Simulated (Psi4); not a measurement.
# C3H8 (propane) at r2SCAN/def2-SVP, part 2 of 2

Psi4 1.11.

## (3) The distorted shape: a single-point energy at r2SCAN/def2-SVP

The input, c3h8.xyz:

```xyz
11
C3H8
C     -0.233118     0.123558    -0.867868
C      0.475382    -0.415642     0.363232
C      1.523682    -1.462142     0.025132
H     -0.741018    -0.678142    -1.411668
H      0.477082     0.588258    -1.557968
H     -1.581700     1.475200    -0.396800
H      0.946382     0.411358     0.905332
H     -0.261618    -0.845442     1.050032
H      2.022382    -1.838542     0.921432
H      2.292082    -1.049542    -0.635068
H      1.074382    -2.316442    -0.489568
```

The input, c3h8_ase.py:

```python
import numpy as np
from ase.calculators.psi4 import Psi4
from ase.io import read

atoms = read('c3h8.xyz')
calc = Psi4(atoms=atoms, method='r2scan', basis='def2-SVP', memory='1600MB', num_threads=1, charge=0, multiplicity=1, label='calc')
calc.psi4.set_options({'puream': True, 'e_convergence': 1e-09, 'd_convergence': 1e-08, 'scf_type': 'pk', 'dft_radial_points': 99, 'dft_spherical_points': 590})
atoms.calc = calc

print(f'energy: {atoms.get_potential_energy():.6f} eV')
```

The run is started by

```
python c3h8_ase.py
```

calc.dat:

```text
=> Loading Basis Set <=

    Name: DEF2-SVP
    Role: ORBITAL
    Keyword: BASIS

         ---------------------------------------------------------
                                   SCF
                              RKS Reference
                        1 Threads,   1525 MiB Core
         ---------------------------------------------------------

  ==> Geometry <==

    Molecular point group: c1
    Full point group: C1

    Geometry (in Angstrom), charge = 0, multiplicity = 1:

       Center              X                  Y                   Z               Mass
    ------------   -----------------  -----------------  -----------------  -----------------
         C           -0.810760033922     0.698587344940    -0.700357328398    12.000000000000
         C           -0.102260033922     0.159387344940     0.530742671602    12.000000000000
         C            0.946039966078    -0.887112655060     0.192642671602    12.000000000000
         H           -1.318660033922    -0.103112655060    -1.244157328398     1.007825032230
         H           -0.100560033922     1.163287344940    -1.390457328398     1.007825032230
         H           -2.159342033922     2.050229344940    -0.229289328398     1.007825032230
         H            0.368739966078     0.986387344940     1.072842671602     1.007825032230
         H           -0.839260033922    -0.270412655060     1.217542671602     1.007825032230
         H            1.444739966078    -1.263512655060     1.088942671602     1.007825032230
         H            1.714439966078    -0.474512655060    -0.467557328398     1.007825032230
         H            0.496739966078    -1.741412655060    -0.322057328398     1.007825032230

  Running in c1 symmetry.

  Rotational constants: A =      0.95933  B =      0.26720  C =      0.23640 [cm^-1]
  Rotational constants: A =  28760.12782  B =   8010.59838  C =   7086.99915 [MHz]
  Nuclear repulsion =   80.637673575594874

  Charge       = 0
  Multiplicity = 1
  Electrons    = 26
  Nalpha       = 13
  Nbeta        = 13

  ==> Algorithm <==

  SCF Algorithm Type is PK.
  DIIS enabled.
  MOM disabled.
  Fractional occupation disabled.
  Guess Type is SAD.
  Energy threshold   = 1.00e-09
  Density threshold  = 1.00e-08
  Integral threshold = 1.00e-12

  ==> Primary Basis <==

  Basis Set: DEF2-SVP
    Blend: DEF2-SVP
    Number of shells: 42
    Number of basis functions: 82
    Number of Cartesian functions: 85
    Spherical Harmonics?: true
    Max angular momentum: 2

  ==> DFT Potential <==

   => LibXC <=

    Version 7.1.2

   => Composite Functional: R2SCAN <=

    r2SCAN Meta-GGA XC Functional  (0.1021/acs.jpclett.0c02405)

    Deriv               =              1
    GGA                 =           TRUE
    Meta                =           TRUE

    Exchange Hybrid     =          FALSE
    MP2 Hybrid          =          FALSE

   => Exchange Functionals <=

    1.0000   XC_MGGA_X_R2SCAN

   => Correlation Functionals <=

    1.0000   XC_MGGA_C_R2SCAN

   => LibXC Density Thresholds  <==

    XC_MGGA_C_R2SCAN:  1.00E-15
    XC_MGGA_X_R2SCAN:  1.00E-11

   => Molecular Quadrature <=

    Radial Scheme          =       TREUTLER
    Pruning Scheme         =           NONE
    Nuclear Scheme         =       TREUTLER

    Blocking Scheme        =         OCTREE
    BS radius alpha        =              1
    Pruning alpha          =              1
    Radial Points          =             99
    Spherical Points       =            590
    Total Points           =         605933
    Total Blocks           =           4325
    Max Points             =            256
    Max Functions          =             82
    Weights Tolerance      =       1.00E-15

  ==> Integral Setup <==

  Using in-core PK algorithm.
   Calculation information:
      Number of atoms:                  11
      Number of AO shells:              42
      Number of primitives:             76
      Number of atomic orbitals:        85
      Number of basis functions:        82

      Integral cutoff                 1.00e-12
      Number of threads:                 1

  Performing in-core PK
  Using 11583812 doubles for integral storage.
  We computed 398425 shell quartets total.
  Whereas there are 408156 unique shell quartets.

  ==> DiskJK: Disk-Based J/K Matrices <==

    J tasked:                  Yes
    K tasked:                   No
    wK tasked:                  No
    Memory [MiB]:              344
    Schwarz Cutoff:          1E-12

  Cached 20.0% of DFT collocation blocks in 0.631 [GiB].

  Minimum eigenvalue in the overlap matrix is 3.1293541013E-03.
  Reciprocal condition number of the overlap matrix is 5.0232055445E-04.
    Using symmetric orthogonalization.

  ==> Pre-Iterations <==

  SCF Guess: Superposition of Atomic Densities via on-the-fly atomic UHF (no occupation information).

   -------------------------
    Irrep   Nso     Nmo
   -------------------------
     A         82      82
   -------------------------
    Total      82      82
   -------------------------

  ==> Iterations <==

                        Total Energy        Delta E     RMS |[F,P]|

   @RKS iter SAD:  -118.21920547483957   -1.18219e+02   0.00000e+00
   @RKS iter   1:  -118.26112546318664   -4.19200e-02   1.16103e-02 ADIIS/DIIS
   @RKS iter   2:  -117.44843768668369    8.12688e-01   1.70807e-02 ADIIS/DIIS
   @RKS iter   3:  -118.84275366765739   -1.39432e+00   9.59310e-04 ADIIS/DIIS
   @RKS iter   4:  -118.84400911086949   -1.25544e-03   7.36400e-04 ADIIS/DIIS
   @RKS iter   5:  -118.84576430365729   -1.75519e-03   1.59563e-04 ADIIS/DIIS
   @RKS iter   6:  -118.84585335190472   -8.90482e-05   6.23215e-05 DIIS
   @RKS iter   7:  -118.84587111654906   -1.77646e-05   3.70075e-05 DIIS
   @RKS iter   8:  -118.84587746150467   -6.34496e-06   6.15748e-06 DIIS
   @RKS iter   9:  -118.84587771352376   -2.52019e-07   6.95313e-07 DIIS
   @RKS iter  10:  -118.84587771447073   -9.46969e-10   3.60524e-07 DIIS
   @RKS iter  11:  -118.84587771533558   -8.64844e-10   1.97926e-08 DIIS
   @RKS iter  12:  -118.84587771533765   -2.07478e-12   2.49687e-09 DIIS
  Energy and wave function converged.

  ==> Post-Iterations <==

   Electrons on quadrature grid:
      Ntotal   =   26.0000003524 ; deviation = 3.524e-07

    Orbital Energies [Eh]
    ---------------------

    Doubly Occupied:

       1A    -10.090759     2A    -10.052951     3A    -10.048153
       4A     -0.750036     5A     -0.637647     6A     -0.548789
       7A     -0.435818     8A     -0.397612     9A     -0.366074
      10A     -0.360290    11A     -0.319126    12A     -0.303534
      13A     -0.247962

    Virtual:

      14A     -0.080491    15A      0.071307    16A      0.106255
      17A      0.113199    18A      0.125186    19A      0.150642
      20A      0.162950    21A      0.167516    22A      0.196930
      23A      0.237036    24A      0.415551    25A      0.416203
      26A      0.435428    27A      0.442602    28A      0.446067
      29A      0.506215    30A      0.599934    31A      0.619479
      32A      0.621394    33A      0.652961    34A      0.685675
      35A      0.692043    36A      0.700357    37A      0.708819
      38A      0.709301    39A      0.717279    40A      0.721542
      41A      0.744582    42A      0.941844    43A      1.010953
      44A      1.100479    45A      1.113216    46A      1.319829
      47A      1.339117    48A      1.358948    49A      1.452348
      50A      1.473743    51A      1.526763    52A      1.539631
      53A      1.700827    54A      1.719573    55A      1.753379
      56A      1.785516    57A      1.789690    58A      1.813627
      59A      1.837954    60A      1.850510    61A      1.871447
      62A      1.910911    63A      1.926276    64A      1.948958
      65A      1.962942    66A      2.082095    67A      2.155990
      68A      2.268770    69A      2.363016    70A      2.417751
      71A      2.430845    72A      2.436924    73A      2.583666
      74A      2.618405    75A      2.634210    76A      2.780959
      77A      2.874916    78A      2.919127    79A      2.969759
      80A      3.054410    81A      3.078357    82A      3.130603

    Final Occupation by Irrep:
              A
    DOCC [    13 ]
    NA   [    13 ]
    NB   [    13 ]

  @RKS Final Energy:  -118.84587771533765

   => Energetics <=

    Nuclear Repulsion Energy =             80.6376735755948744
    One-Electron Energy =                -317.4104495733818112
    Two-Electron Energy =                 136.9152915397738752
    DFT Exchange-Correlation Energy =     -18.9883932573245851
    Empirical Dispersion Energy =           0.0000000000000000
    VV10 Nonlocal Energy =                  0.0000000000000000
    Total Energy =                       -118.8458777153376502

Computation Completed

Properties will be evaluated at   0.000000,   0.000000,   0.000000 [a0]

Properties computed using the SCF density matrix

 Multipole Moments:

 ------------------------------------------------------------------------------------
     Multipole            Electronic (a.u.)      Nuclear  (a.u.)        Total (a.u.)
 ------------------------------------------------------------------------------------

 L = 1.  Multiply by 2.5417464519 to convert [e a0] to [Debye]
 Dipole X            :          0.7729376           -0.3685776            0.4043600
 Dipole Y            :         -0.7131262            0.3252464           -0.3878799
 Dipole Z            :          0.2658355           -0.2570453            0.0087901
 Magnitude           :                                                    0.5603883

 ------------------------------------------------------------------------------------

	total time  =         60 seconds =       1.00 minutes
```

Standard output:

```text
energy: -3233.961056 eV
```

It took 62 s on 1 thread of Intel Xeon at 2.70GHz, shared host; peak memory 1 GiB.

## (4) Outcome

What follows sums up all 2 parts.

At r2SCAN/def2-SVP:

```
                                                         quantity          value
                                        first shape: total energy  -118.96770 Eh
                                       first shape: dipole moment         0.05 D
                                         first shape: HOMO energy       -7.96 eV
                                         first shape: LUMO energy        1.87 eV
                                       first shape: HOMO–LUMO gap        9.83 eV
                            first shape: largest force on an atom     0.326 eV/Å
                                    distorted shape: total energy  -118.84588 Eh
                                   distorted shape: dipole moment         1.42 D
                                     distorted shape: HOMO energy       -6.75 eV
                                     distorted shape: LUMO energy       -2.19 eV
                                   distorted shape: HOMO–LUMO gap        4.56 eV
energy change with the C1–H6 bond stretched from 1.093 to 1.967 Å       3.315 eV
```

In words: With the C1–H6 bond stretched from 1.093 to 1.967 Å the energy rises by 3.32 eV (76 kcal/mol). The first shape isn't relaxed at this level, so the change isn't measured from a minimum. A restricted reference can't describe the breaking bond well at this length. The largest force (first shape) is 0.33 eV/Å: the shape isn't a stationary point for this species at this level. Mulliken charges (first shape) run from -0.11 on C2 to +0.03 on H9. Experiment gives 0.08 D for the dipole moment (NIST CCCBDB), so the computed value is 0.03 D (33 %) too low.
